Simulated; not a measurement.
In plane-wave PAW LDA, LiTaO$_{3}$ in the trigonal phase (R3c; Li on 6a, Ta on 6a, O on 18b) relaxes to a = 5.074 Å, c = 13.659 Å. Ta has 6 nearest neighbours from 1.91 Å (octahedral). Against the elements it lies at -2.85 eV/atom, with no fitted shifts.

It is gapped at this level: 3.82 eV (indirect).

An equation-of-state fit gives a bulk modulus of 133 GPa. The relaxed-ion elastic constants in GPa are C11 = 248, C12 = 58.0, C13 = 91.6, C14 = -13.1, C33 = 290, C44 = 103. The elastic constants imply a Debye temperature near 535 K. Perturbation theory gives ε∞ = 5.10 (xx = yy), 5.25 (zz). Letting the ions move raises it to ε0 = 39.7 (xx = yy), 36.5 (zz). Born charges are Li +1.11, Ta +7.31, O -2.81 e. Without the LO–TO term the highest mode at Γ lies at 27.56 THz.

Measured, for comparison: gap (eV) 3.93 [experimental column, as cited; temperature not stated; as given in arXiv:1204.4024] against 3.82 (no spin–orbit coupling); ΔH_f (eV/atom) -2.94 [room temperature; 298 K; as given in Amanda Wang, Ryan Kingsbury, Matthew McDermott et al., Scientific Reports (2021), doi:10.1038/s41598-021-94550-5] against -2.85. The calculation is for a static lattice.

The LDA relaxation kept the symmetry of its start. The run is not spin-polarised. The references are the lowest solids computed at this level, not always the standard phases (solids in place of the gases). Scalar-relativistic: spin–orbit coupling is off unless named, which matters more the heavier the elements.

Potentials: the later of the program's two PAW sets.
